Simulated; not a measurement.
We consider fcc Ir, described by PBEsol (PAW).

Numerical settings: plane-wave cutoff 520 eV, 30×30×30 k mesh, Fermi–Dirac smearing 0.077 eV (set by the program), no spin polarisation, scalar-relativistic PAW data made under PBE.

Computed at the level's own relaxed cell.

```
Ir
1.0
    0.00000     1.91516     1.91516
    1.91516     0.00000     1.91516
    1.91516     1.91516     0.00000
Ir
1
Direct
  0.00000   0.00000   0.00000
```

Problem. Give the elastic tensor (Voigt notation, GPa, ions relaxed, in the Cartesian axes of the cell as printed).

Solution. 
```
  645.7   257.0   257.0     0.0     0.0     0.0
  257.0   645.7   257.0     0.0     0.0     0.0
  257.0   257.0   645.7     0.0     0.0     0.0
    0.0     0.0     0.0   283.2     0.0     0.0
    0.0     0.0     0.0     0.0   283.2     0.0
    0.0     0.0     0.0     0.0     0.0   283.2
```

Measured, for comparison: elastic constant C11 590 GPa, elastic constant C12 249 GPa, elastic constant C44 262 GPa (temperature not stated, not corrected to a static lattice; as tabulated in Mehl and Papaconstantopoulos (1996), arXiv:mtrl-th/9602003). Computed (rounded) less measured: elastic constant C11 +9 %, elastic constant C12 +3 %, elastic constant C44 +8 %. A static lattice is as a rule a little smaller and stiffer than an uncorrected measurement, which can account for part of this.

Spin–orbit coupling is not included.

The computed numbers hold no vibrational or temperature effects.
